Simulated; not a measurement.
# B2+ (quartet): one geometry, many settings at distance B1–B2 = 2.553 Å

Aim: run B2+ (quartet) at one geometry under a spread of methods and options, and see what each costs and gives.

Computed with an electronic-structure code, Gaussian basis. Level: the settings change from run to run.

29 further runs of the same task are left out: 8 for a known fault of the program, 15 that didn't finish, 6 set aside as unsound or not needed. Runs told in other sessions of the task aren't counted.

### 1 The geometry

The geometry derives from a PBE0/def2-TZVP stationary point (not a proven minimum). One bond is set to the value named and the two fragments are kept rigid.

2 atoms, charge 1, spin multiplicity 4.

Atoms are counted from 1 here; the program's logs count them from 0.

No contacts short enough for the rule that draws bonds.

### 2 BCCD(T) on ROHF/def2-SVP

The input, in.yaml:

```yaml
crystal:
  periodic: [false, false, false]
  atoms:
    - {symbol: B, position_ang: [0.000000, 0.000000, 0.000000]}
    - {symbol: B, position_ang: [0.000000, 0.000000, 2.553000]}
basis:
  gaussian: {orbitals: def2-SVP}
total_charge: 1
magnetization: {spin_polarized: false, initial_magnetization: 3}
hamiltonian: {pseudopotentials: {relativity: none}}
correlation: {method: bccd_t, electrons: valence}
```

Run with:

```bash
dft run in.yaml --threads 1 --pin off --events-out ev --progress --plain --max-ram 2393MiB
```

Log, shortened:

```text
Functional definition: HF
  name "HF"
  cite "Fock, Z. Phys. 61, 126 (1930) doi:10.1007/BF01340294"
  parent pbe
[...]
288 factors; integrals over basis functions are off by at most 1.2e-3 eV
[...]
mean field -1324.39003501 eV, -48.6704360827 hartree, gradient 1.5e-6 eV, S^2 3.750000; 23 other end points of the search recorded, 0 dependent functions left out
[...]
determinant -1324.39003501 eV, -48.6704360827 hartree, with singles and doubles -1326.62638204 eV, -48.7526203202 hartree
determinant -1323.27801004 eV, -48.6295699188 hartree, with singles and doubles -1326.65089363 eV, -48.7535211046 hartree
determinant -1323.24286835 eV, -48.6282784857 hartree, with singles and doubles -1325.67013721 eV, -48.7174789708 hartree
determinant -1323.15613960 eV, -48.6250912629 hartree, with singles and doubles -1325.56133215 eV, -48.7134804588 hartree
determinant -1323.09118293 eV, -48.6227041492 hartree, with singles and doubles -1325.60302317 eV, -48.7150125756 hartree
determinant -1322.94242414 eV, -48.6172373646 hartree, with singles and doubles -1325.18962855 eV, -48.6998206032 hartree
determinant -1322.91295533 eV, -48.6161544058 hartree, with singles and doubles -1325.20024233 eV, -48.7002106527 hartree
determinant -1322.02124991 eV, -48.5833848359 hartree, with singles and doubles -1323.98719932 eV, -48.6556321441 hartree
determinant -1321.84483718 eV, -48.5769017876 hartree, with singles and doubles -1325.53031891 eV, -48.7123407431 hartree
determinant -1321.26761003 eV, -48.5556890814 hartree, with singles and doubles -1325.56983486 eV, -48.7137929276 hartree
determinant -1324.39003501 eV, -48.6704360827 hartree, with singles and doubles -1326.68678326 eV, -48.7548400243 hartree
determinant -1323.27801004 eV, -48.6295699188 hartree, with singles and doubles -1326.62696348 eV, -48.7526416878 hartree
[...]
2 core orbitals not correlated: weight in the atoms' cores, before any rotation towards them, 1.000 or more for the frozen orbitals, at most 0.000 for the correlated occupied ones
reference -1323.27801004 eV, -48.6295699188 hartree; 4, 1 occupied and 22, 25 virtual orbitals, 288 factors
second order -2.48188966 eV of doubles, -0.03010901 eV of singles
cycle   1  -3.35050120 eV  change   -1.5e-3 eV  update   1.3e-2
[...]
cycle  12  -3.32137630 eV  change    6.9e-7 eV  update   1.0e-6
perturbative correction -0.28050248 eV, -0.0103082762 hartree
WARN: these amplitudes may be one of several solutions (largest doubles amplitude 0.30, level shift 4.47 eV)
Total energy: -1326.87988882 eV, -48.7619365227 hartree
```

It took 2.2 s on 1 thread of Arm Neoverse V1, shared host.

From the report: correlation -3.6019 eV; largest double amplitude 0.30. The report flags that the cluster equations may have other roots.

### 3 NEVPT2(5,4)/STO-3G

The input, in.yaml:

```yaml
crystal:
  periodic: [false, false, false]
  atoms:
    - {symbol: B, position_ang: [0.000000, 0.000000, 0.000000]}
    - {symbol: B, position_ang: [0.000000, 0.000000, 2.553000]}
basis:
  gaussian: {orbitals: STO-3G}
total_charge: 1
magnetization: {spin_polarized: false, initial_magnetization: 3}
correlation: {method: sc_nevpt2, electrons: all, active_space: {window: {electrons: 5, orbitals: 4}, states: [{multiplicity: 4, weights: [0.5, 1]}]}}
accuracy: high
```

The command is unchanged.

Log, shortened:

```text
Functional definition: HF
  name "HF"
  cite "Fock, Z. Phys. 61, 126 (1930) doi:10.1007/BF01340294"
  parent pbe
[...]
149 factors; integrals over basis functions are off by at most 6.0e-9 eV
[...]
mean field -1308.48792527 eV, -48.0860443286 hartree, gradient 1.2e-8 eV, S^2 3.750000; 18 other end points of the search recorded, 0 dependent functions left out
reference -1307.02958597 eV, -48.0324513478 hartree; 6, 3 occupied and 4, 7 virtual orbitals, 149 factors
state -1307.70621627 eV, -48.0573170529 hartree
state -1304.35111919 eV, -47.9340195094 hartree
state -1307.70621627 eV, -48.0573170529 hartree; corrected -1308.54875358 eV, -48.0882797280 hartree
state -1304.35111919 eV, -47.9340195094 hartree; corrected -1305.19332903 eV, -47.9649701499 hartree
Total energy: -1306.31180388 eV, -48.0060733426 hartree
```

Run time: 0.36 s. Hardware: 1 thread of Arm Neoverse V1, shared host.

From the report: 3 determinants; active occupations (of the averaged states) 1.67, 1.33, 1.00, 1.00.

### 4 NEVPT2(3,5)/6-31G

The input, in.yaml:

```yaml
crystal:
  periodic: [false, false, false]
  atoms:
    - {symbol: B, position_ang: [0.000000, 0.000000, 0.000000]}
    - {symbol: B, position_ang: [0.000000, 0.000000, 2.553000]}
basis:
  gaussian: {orbitals: 6-31G}
total_charge: 1
magnetization: {spin_polarized: false, initial_magnetization: 3}
correlation: {method: sc_nevpt2, electrons: outside_noble_gas, active_space: {window: {electrons: 3, orbitals: 5}}}
```

The command is unchanged.

Log, shortened:

```text
Functional definition: HF
  name "HF"
  cite "Fock, Z. Phys. 61, 126 (1930) doi:10.1007/BF01340294"
  parent pbe
[...]
252 factors; integrals over basis functions are off by at most 1.5e-4 eV
[...]
mean field -1325.58922833 eV, -48.7145056244 hartree, gradient 2.9e-6 eV, S^2 3.750000; 18 other end points of the search recorded, 0 dependent functions left out
[...]
reference -1324.41745660 eV, -48.6714438077 hartree; 6, 3 occupied and 12, 15 virtual orbitals, 252 factors
state -1325.73442652 eV, -48.7198415595 hartree
state -1325.73442652 eV, -48.7198415595 hartree; corrected -1326.67225101 eV, -48.7543059740 hartree
Total energy: -1326.67225101 eV, -48.7543059740 hartree
```

It took 0.84 s on 1 thread of Arm Neoverse V1, shared host.

From the report: 6 determinants; active occupations 1.00, 0.98, 0.98, 0.02, 0.02.

### 5 CCSD(T)/cc-pVTZ

The input, in.yaml:

```yaml
crystal:
  periodic: [false, false, false]
  atoms:
    - {symbol: B, position_ang: [0.000000, 0.000000, 0.000000]}
    - {symbol: B, position_ang: [0.000000, 0.000000, 2.553000]}
basis:
  gaussian: {orbitals: cc-pVTZ}
total_charge: 1
magnetization: {spin_polarized: true, initial_magnetization: 3}
hamiltonian: {xc: {name: r2SCAN}}
correlation: {method: ccsd_t, electrons: outside_noble_gas}
```

The command is unchanged.

Log, shortened:

```text
Functional definition: r2SCAN
  name "r2SCAN"
  cite "Furness, Kaplan, Ning, Perdew & Sun, J. Phys. Chem. Lett. 11, 8208 (2020) doi:10.1021/acs.jpclett.0c02405"
  cite "Furness, Kaplan, Ning, Perdew & Sun, J. Phys. Chem. Lett. 11, 9248 (2020) doi:10.1021/acs.jpclett.0c03077"
  parent r2scan
[...]
359 factors; integrals over basis functions are off by at most 9.5e-4 eV
[...]
mean field -1331.55111775 eV, -48.9336010195 hartree, gradient 5.4e-6 eV, S^2 3.774136; 13 other end points of the search recorded, 0 dependent functions left out
2 core orbitals not correlated: weight in the atoms' cores, before any rotation towards them, 1.000 or more for the frozen orbitals, at most 0.000 for the correlated occupied ones
reference -1325.44438287 eV, -48.7091826521 hartree; 4, 1 occupied and 54, 57 virtual orbitals, 359 factors
second order -2.16439493 eV of doubles, -0.32025996 eV of singles
cycle   1  -2.67847750 eV  change   -1.9e-1 eV  update   8.2e-2
[...]
cycle  17  -3.03068968 eV  change   -1.3e-6 eV  update   3.1e-6
perturbative correction -0.19450825 eV, -0.0071480464 hartree
Total energy: -1328.66958081 eV, -48.8277064901 hartree
```

It took 9.5 s on 1 thread of Arm Neoverse V1, shared host.

From the report: ⟨S²⟩ of the determinant 3.774 (pure quartet: 3.75); correlation -3.2252 eV; T1 0.034; largest double amplitude 0.19. The orbitals are Kohn-Sham ones, so correlation energy and T1 don't compare with those on Hartree-Fock orbitals.

### 6 CCSD on UHF/def2-SVP

The input, in.yaml:

```yaml
crystal:
  periodic: [false, false, false]
  atoms:
    - {symbol: B, position_ang: [0.000000, 0.000000, 0.000000]}
    - {symbol: B, position_ang: [0.000000, 0.000000, 2.553000]}
basis:
  gaussian: {orbitals: def2-SVP, fitting: {mean_field: def2-universal-jkfit}}
total_charge: 1
magnetization: {spin_polarized: true, initial_magnetization: 3}
correlation: {method: ccsd, electrons: all}
```

Same command.

Log, shortened:

```text
Functional definition: HF
  name "HF"
  cite "Fock, Z. Phys. 61, 126 (1930) doi:10.1007/BF01340294"
  parent pbe
[...]
150 factors; integrals over basis functions are off by at most 3.4e-2 eV
[...]
mean field -1324.65370771 eV, -48.6801258756 hartree, gradient 3.7e-6 eV, S^2 3.824251; 21 other end points of the search recorded, 0 dependent functions left out
determinant -1324.65370771 eV, -48.6801258756 hartree, with singles and doubles -1326.70436676 eV, -48.7554862060 hartree
determinant -1323.78684079 eV, -48.6482691042 hartree, with singles and doubles -1325.65772351 eV, -48.7170227760 hartree
determinant -1323.63628714 eV, -48.6427363594 hartree, with singles and doubles -1325.26032793 eV, -48.7024187577 hartree
determinant -1323.31983202 eV, -48.6311068483 hartree, with singles and doubles -1326.70786537 eV, -48.7556147773 hartree
determinant -1323.16340849 eV, -48.6253583898 hartree, with singles and doubles -1325.69508514 eV, -48.7183957906 hartree
determinant -1322.22172668 eV, -48.5907522215 hartree, with singles and doubles -1324.05073451 eV, -48.6579670195 hartree
determinant -1321.89657844 eV, -48.5788032441 hartree, with singles and doubles -1325.58832678 eV, -48.7144724931 hartree
determinant -1321.79094966 eV, -48.5749214580 hartree, with singles and doubles -1325.70129558 eV, -48.7186240201 hartree
determinant -1321.73890358 eV, -48.5730087996 hartree, with singles and doubles -1324.36922933 eV, -48.6696714880 hartree
determinant -1324.65370771 eV, -48.6801258756 hartree, with singles and doubles -1326.75959536 eV, -48.7575158197 hartree
determinant -1323.31983202 eV, -48.6311068483 hartree, with singles and doubles -1326.68415941 eV, -48.7547435996 hartree
reference -1324.65370771 eV, -48.6801258756 hartree; 6, 3 occupied and 22, 25 virtual orbitals, 150 factors
second order -1.21587381 eV of doubles, -0.00000000 eV of singles
cycle   1  -2.10588636 eV  change    1.3e-6 eV  update   2.4e-6
Total energy: -1326.75959407 eV, -48.7575157720 hartree
```

It took 1.8 s on 1 thread of Arm Neoverse V1, shared host.

From the report: ⟨S²⟩ of the determinant 3.824 (pure quartet: 3.75); correlation -2.1059 eV; T1 0.067; largest double amplitude 0.20.

### 7 BCCD(T) on ROHF/cc-pVTZ

The input, in.yaml:

```yaml
crystal:
  periodic: [false, false, false]
  atoms:
    - {symbol: B, position_ang: [0.000000, 0.000000, 0.000000]}
    - {symbol: B, position_ang: [0.000000, 0.000000, 2.553000]}
basis:
  gaussian: {orbitals: cc-pVTZ}
total_charge: 1
magnetization: {spin_polarized: false, initial_magnetization: 3}
correlation: {method: bccd_t, electrons: outside_noble_gas}
accuracy: high
output: {forces: true}
```

The command is unchanged.

Log, shortened:

```text
Functional definition: HF
  name "HF"
  cite "Fock, Z. Phys. 61, 126 (1930) doi:10.1007/BF01340294"
  parent pbe
[...]
843 factors; integrals over basis functions are off by at most 2.2e-9 eV
[...]
mean field -1325.94747873 eV, -48.7276710837 hartree, gradient 1.8e-8 eV, S^2 3.750000; 24 other end points of the search recorded, 0 dependent functions left out
[...]
determinant -1325.94747873 eV, -48.7276710837 hartree, with singles and doubles -1328.53378021 eV, -48.8227159102 hartree
determinant -1324.88867609 eV, -48.6887608044 hartree, with singles and doubles -1327.50733998 eV, -48.7849949276 hartree
determinant -1324.77415960 eV, -48.6845524011 hartree, with singles and doubles -1328.49579825 eV, -48.8213200988 hartree
determinant -1324.66453570 eV, -48.6805237970 hartree, with singles and doubles -1327.37373327 eV, -48.7800849715 hartree
[...]
determinant -1324.77415960 eV, -48.6845524011 hartree, with singles and doubles -1328.42693920 eV, -48.8187895756 hartree
2 core orbitals not correlated: weight in the atoms' cores, before any rotation towards them, 1.000 or more for the frozen orbitals, at most 0.000 for the correlated occupied ones
reference -1324.77415960 eV, -48.6845524011 hartree; 4, 1 occupied and 54, 57 virtual orbitals, 843 factors
second order -2.84819249 eV of doubles, -0.03807004 eV of singles
cycle   1  -3.64995010 eV  change    2.8e-3 eV  update   1.3e-2
[...]
cycle  34  -3.62640128 eV  change  -2.6e-10 eV  update  2.3e-10
perturbative correction -0.34971814 eV, -0.0128519046 hartree
WARN: these amplitudes may be one of several solutions (largest doubles amplitude 0.29, level shift 4.12 eV)
[...]
Total energy: -1328.75027901 eV, -48.8306720945 hartree
Atom 0 at     0.000000     0.000000     0.000000 Å, force     0.000000     0.000000     2.542675 eV/Å
Atom 1 at     0.000000     0.000000     2.553000 Å, force    -0.000000    -0.000000    -2.542675 eV/Å
Dipole moment:     0.000000    -0.000000     0.000000 e Å
```

Run time: 27 s. Hardware: 1 thread of Arm Neoverse V1, shared host; peak memory 0.54 GiB.

From the report: correlation -3.9761 eV; largest double amplitude 0.29. The report flags that the cluster equations may have other roots.

### 8 All runs side by side

Where basis and cores are those of an earlier FCI/cc-pVTZ run (-1328.8715 eV), and the records show the same count of frozen orbitals and kind of state, the miss against it is given; a blank cell means that this couldn't be shown. † marks a result that the program doubts.

```csv
level,correlated,functions,energy (eV),from FCI (meV),time
BCCD(T) on ROHF/def2-SVP †,valence,28,-1326.8799,,2.2 s
"NEVPT2(5,4)/STO-3G (mean of several states)",all,10,-1306.3118,,0.36 s
"NEVPT2(3,5)/6-31G",outside noble gas,18,-1326.6723,,0.84 s
CCSD(T)/cc-pVTZ (on r2SCAN orbitals),outside noble gas,60,-1328.6696,201.9,9.5 s
CCSD on UHF/def2-SVP,all,28,-1326.7596,,1.8 s
BCCD(T) on ROHF/cc-pVTZ †,outside noble gas,60,-1328.7503,121.2,27 s
```

### 9 Results

| quantity | value |
| --- | --- |
| runs | 6 |
| quickest | NEVPT2(5,4)/STO-3G (mean of several states), 0.36 s |
| slowest | BCCD(T) on ROHF/cc-pVTZ †, 27 s |

What this shows: Total energies in different bases, with other cores or another treatment of relativity can't be set against each other. BCCD(T) on ROHF/cc-pVTZ † took 75 times as long as NEVPT2(5,4)/STO-3G (mean of several states); the jobs differ in more than the method. Among the correlated runs with a miss given, it spans +121 to +202 meV. Cores frozen from Kohn-Sham orbitals shift the total energy.
